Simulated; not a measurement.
# CH3+ (triplet): one geometry, many settings at distance C1–H2 = 1.448 Å, part 2 of 2

Gaussian basis; the settings change from run to run. Earlier steps stand in the parts before.

## Step 7: NEVPT4(SD)(4,4)/cc-pVDZ

in.yaml reads:

```yaml
crystal:
  periodic: [false, false, false]
  atoms:
    - {symbol: C, position_ang: [0.000000, -0.010871, 0.069895]}
    - {symbol: H, position_ang: [0.000000, 0.834741, -1.105539]}
    - {symbol: H, position_ang: [0.000000, -0.010871, 1.152807]}
    - {symbol: H, position_ang: [0.000000, -0.694330, -0.880140]}
basis:
  gaussian: {orbitals: cc-pVDZ}
total_charge: 1
magnetization: {spin_polarized: false, initial_magnetization: 2}
correlation: {method: fic_nevpt4_sd, electrons: valence, active_space: {window: {electrons: 4, orbitals: 4}}}
accuracy: high
scf: {lower_state_search: light}
```

Launch:

```sh
dft run in.yaml --threads 1 --pin off --events-out ev --progress --plain --max-ram 2393MiB
```

The program printed:

```text
Functional definition: HF
  name "HF"
  cite "Fock, Z. Phys. 61, 126 (1930) doi:10.1007/BF01340294"
  parent pbe
  exchange = exact_x
  correlation = 0
584 factors; integrals over basis functions are off by at most 3.0e-9 eV
mean field evaluation 1: about -1062.4733 eV, gradient 1.5e1 eV
mean field evaluation 2: about -1062.4734 eV, gradient 1.5e1 eV
mean field evaluation 4: about -1063.3643 eV, gradient 1.1e0 eV
mean field evaluation 8: about -1063.3782 eV, gradient 2.2e-3 eV
mean field -1063.37815634 eV, -39.0784264619 hartree, gradient 2.2e-8 eV, S^2 2.000000; 0 other end points of the search recorded, 0 dependent functions left out
reference -1063.37815634 eV, -39.0784264619 hartree; 5, 3 occupied and 24, 26 virtual orbitals, 584 factors
state -1063.88817682 eV, -39.0971693687 hartree
state -1063.88817682 eV, -39.0971693687 hartree; corrected -1066.86606274 eV, -39.2066046581 hartree
state -1063.81516232 eV, -39.0944861355 hartree
state -1063.81516232 eV, -39.0944861355 hartree; corrected -1066.84310384 eV, -39.2057609338 hartree
state -1063.88817682 eV, -39.0971693687 hartree; corrected -1066.86606274 eV, -39.2066046581 hartree
state -1063.78817723 eV, -39.0934944515 hartree
state -1063.78817723 eV, -39.0934944515 hartree; corrected -1066.87177077 eV, -39.2068144241 hartree
state -1063.78817723 eV, -39.0934944515 hartree; corrected -1066.87177077 eV, -39.2068144241 hartree
the orbitals are reached from a further start. From the first start the search ends at -1063.88815626 eV, -39.0971686131 hartree
WARN: the results are in doubt because another end's mean lies 0.100 eV lower, and its corrected mean 0.006 eV higher
Total energy: -1066.87177077 eV, -39.2068144241 hartree
In doubt: another end's mean lies 0.100 eV lower, and its corrected mean 0.006 eV higher
```

It took 0.81 s on 1 thread of Arm Neoverse V1, shared host.

From the report: 18 determinants; active occupations 1.98, 1.00, 1.00, 0.02. The program marks this result as in doubt; its last lines say why.

## Step 8: NEVPT4(SD)(2,7)/cc-pVDZ

in.yaml: that of step 7 with these lines changed.

```diff
@@ -11,4 +11,3 @@
 magnetization: {spin_polarized: false, initial_magnetization: 2}
-correlation: {method: fic_nevpt4_sd, electrons: valence, active_space: {window: {electrons: 4, orbitals: 4}}}
+correlation: {method: fic_nevpt4_sd, electrons: all, active_space: {window: {electrons: 2, orbitals: 7}}}
 accuracy: high
-scf: {lower_state_search: light}
```

The command is unchanged.

The program printed:

```text
Functional definition: HF
  name "HF"
  cite "Fock, Z. Phys. 61, 126 (1930) doi:10.1007/BF01340294"
  parent pbe
  exchange = exact_x
  correlation = 0
584 factors; integrals over basis functions are off by at most 3.0e-9 eV
mean field evaluation 1: about -1062.4733 eV, gradient 1.5e1 eV
mean field evaluation 2: about -1062.4734 eV, gradient 1.5e1 eV
mean field evaluation 4: about -1063.3643 eV, gradient 1.1e0 eV
mean field evaluation 8: about -1063.3782 eV, gradient 2.2e-3 eV
mean field -1063.37815634 eV, -39.0784264619 hartree, gradient 2.2e-8 eV, S^2 2.000000; 0 other end points of the search recorded, 0 dependent functions left out
reference -1063.37815634 eV, -39.0784264619 hartree; 5, 3 occupied and 24, 26 virtual orbitals, 584 factors
state -1063.54904008 eV, -39.0847063235 hartree
state -1063.54904008 eV, -39.0847063235 hartree; corrected -1066.92778620 eV, -39.2088729531 hartree
WARN: 1 active orbitals are nearly empty or full. The corrections depend on them more than the energy does, and are more stable in an active space without them
Total energy: -1066.92778620 eV, -39.2088729531 hartree
```

Wall time 1.3 s (1 thread of Arm Neoverse V1, shared host).

From the report: 24 determinants; active occupations 1.00, 1.00, 0.00, 0.00, 0.00, 0.00, 0.00. The report marks this result as in doubt.

## Step 9: CCSDT(Q)/cc-pVDZ

in.yaml reads:

```yaml
crystal:
  periodic: [false, false, false]
  atoms:
    - {symbol: C, position_ang: [0.000000, -0.010871, 0.069895]}
    - {symbol: H, position_ang: [0.000000, 0.834741, -1.105539]}
    - {symbol: H, position_ang: [0.000000, -0.010871, 1.152807]}
    - {symbol: H, position_ang: [0.000000, -0.694330, -0.880140]}
basis:
  gaussian: {orbitals: cc-pVDZ, point_charges: [{charge: -0.50, position_ang: [3.035, -0.630, -0.572]}]}
total_charge: 1
magnetization: {spin_polarized: true, initial_magnetization: 2}
hamiltonian: {xc: {name: PBE}}
correlation: {method: ccsdt_q, electrons: outside_noble_gas}
```

Launched as before.

The program printed:

```text
Functional definition: PBE
  name "PBE"
  cite "Perdew, Burke & Ernzerhof, Phys. Rev. Lett. 77, 3865 (1996) doi:10.1103/PhysRevLett.77.3865"
  parent pbe
  parameter kappa = 0.804
  parameter beta = 0.06672455060314922
  exchange = pbe_x(kappa = kappa, mu = beta*pi^2/3)
  correlation = pbe_c(beta = beta)
514 factors; integrals over basis functions are off by at most 2.3e-7 eV
mean field evaluation 1: about -1065.1676 eV, gradient 3.0e1 eV
mean field evaluation 2: about -1065.1643 eV, gradient 3.0e1 eV
mean field evaluation 4: about -1070.6436 eV, gradient 2.2e0 eV
mean field evaluation 8: about -1070.6974 eV, gradient 4.2e-2 eV
mean field evaluation 16: about -1070.6974 eV, gradient 8.5e-6 eV
mean field -1070.69740972 eV, -39.3474040623 hartree, gradient 1.2e-6 eV, S^2 2.007653; 1 other end points of the search recorded, 0 dependent functions left out
1 core orbitals not correlated: weight in the atoms' cores, before any rotation towards them, 1.000 or more for the frozen orbitals, at most 0.000 for the correlated occupied ones
reference -1065.53192373 eV, -39.1575759536 hartree; 4, 2 occupied and 24, 26 virtual orbitals, 514 factors
second order -2.77811245 eV of doubles, -0.10301790 eV of singles
cycle   1  -3.29939274 eV  change   -4.2e-1 eV  update   4.4e-2
cycle   2  -3.51488825 eV  change   -2.2e-1 eV  update   1.9e-2
cycle   3  -3.52326759 eV  change   -8.4e-3 eV  update   6.7e-3
cycle   4  -3.52894671 eV  change   -5.7e-3 eV  update   3.5e-3
cycle   5  -3.53004907 eV  change   -1.1e-3 eV  update   1.2e-3
cycle   6  -3.52955850 eV  change    4.9e-4 eV  update   4.6e-4
cycle   7  -3.52972829 eV  change   -1.7e-4 eV  update   2.2e-4
cycle   8  -3.52980734 eV  change   -7.9e-5 eV  update   9.3e-5
cycle   9  -3.52973589 eV  change    7.1e-5 eV  update   4.6e-5
cycle  10  -3.52974894 eV  change   -1.3e-5 eV  update   2.0e-5
cycle  11  -3.52975834 eV  change   -9.4e-6 eV  update   8.7e-6
cycle  12  -3.52975718 eV  change    1.2e-6 eV  update   3.3e-6
cycle  13  -3.52975460 eV  change    2.6e-6 eV  update   1.7e-6
cycle  14  -3.52975342 eV  change    1.2e-6 eV  update   7.0e-7
cycle  15  -3.52975369 eV  change   -2.6e-7 eV  update   3.1e-7
perturbative correction -0.00287303 eV, -0.0001055818 hartree
Total energy: -1069.06455044 eV, -39.2873975908 hartree
```

It took 2.9 s on 1 thread of Arm Neoverse V1, shared host.

From the report: ⟨S²⟩ of the determinant 2.008 (pure triplet: 2.00); correlation -3.5326 eV; T1 0.012; largest double amplitude 0.04. The orbitals are Kohn-Sham ones, so correlation energy and T1 don't compare with those on Hartree-Fock orbitals.

## Step 10: CASSCF(2,7)/6-31++G**

in.yaml reads:

```yaml
crystal:
  periodic: [false, false, false]
  atoms:
    - {symbol: C, position_ang: [0.000000, -0.010871, 0.069895]}
    - {symbol: H, position_ang: [0.000000, 0.834741, -1.105539]}
    - {symbol: H, position_ang: [0.000000, -0.010871, 1.152807]}
    - {symbol: H, position_ang: [0.000000, -0.694330, -0.880140]}
basis:
  gaussian: {orbitals: "6-31++G**"}
total_charge: 1
magnetization: {spin_polarized: false, initial_magnetization: 2}
correlation: {active_space: {window: {electrons: 2, orbitals: 7}}}
```

The command is unchanged.

The program printed:

```text
Functional definition: HF
  name "HF"
  cite "Fock, Z. Phys. 61, 126 (1930) doi:10.1007/BF01340294"
  parent pbe
  exchange = exact_x
  correlation = 0
342 factors; integrals over basis functions are off by at most 2.1e-3 eV
mean field evaluation 1: about -1062.0802 eV, gradient 1.9e1 eV
mean field evaluation 2: about -1062.0846 eV, gradient 1.9e1 eV
mean field evaluation 4: about -1063.2720 eV, gradient 1.2e0 eV
mean field evaluation 8: about -1063.2860 eV, gradient 6.1e-3 eV
mean field -1063.28602447 eV, -39.0750406780 hartree, gradient 8.0e-6 eV, S^2 2.000000; 0 other end points of the search recorded, 0 dependent functions left out
reference -1063.28602447 eV, -39.0750406780 hartree; 5, 3 occupied and 32, 34 virtual orbitals, 342 factors
state -1063.44187732 eV, -39.0807681647 hartree
Total energy: -1063.44187732 eV, -39.0807681647 hartree
```

Wall time 1.1 s (1 thread of Arm Neoverse V1, shared host).

From the report: 49 determinants; active occupations 1.00, 1.00, 0.00, 0.00, 0.00, 0.00, 0.00.

## Step 11: The runs in one table

 † marks a result that the program doubts.

| level | correlated | functions | energy (eV) | time |
| --- | --- | --- | --- | --- |
| CCSD(T) on ROHF/6-31G* (relativity set) | valence | 21 | -1066.5939 | 0.42 s |
| CISD/STO-3G | all | 8 | -1052.0741 | 0.09 s |
| MRCISD+Q(2,6)/6-31G † | outside noble gas | 15 | -1064.9761 | 0.69 s |
| CASSCF(2,4)/cc-pVDZ (mean of several states) |  | 29 | -1061.2770 | 0.21 s |
| NEVPT4(SD)(6,5)/6-31G* (mean of several states) | valence | 21 | -1063.9875 | 0.39 s |
| NEVPT4(SD)(4,4)/cc-pVDZ † | valence | 29 | -1066.8718 | 0.81 s |
| NEVPT4(SD)(2,7)/cc-pVDZ † | all | 29 | -1066.9278 | 1.3 s |
| CCSDT(Q)/cc-pVDZ (beside a point charge, on PBE orbitals) | outside noble gas | 29 | -1069.0646 | 2.9 s |
| CASSCF(2,7)/6-31++G** |  | 37 | -1063.4419 | 1.1 s |

## Step 12: What came out

The summary covers parts 1 to 2.

```
quantity                                                             value
    runs                                                                 9
quickest                                               CISD/STO-3G, 0.09 s
 slowest  CCSDT(Q)/cc-pVDZ (beside a point charge, on PBE orbitals), 2.9 s
```

What this shows: Total energies in different bases, with other cores or another treatment of relativity can't be set against each other. CCSDT(Q)/cc-pVDZ (beside a point charge, on PBE orbitals) took 32 times as long as CISD/STO-3G; the jobs differ in more than the method.
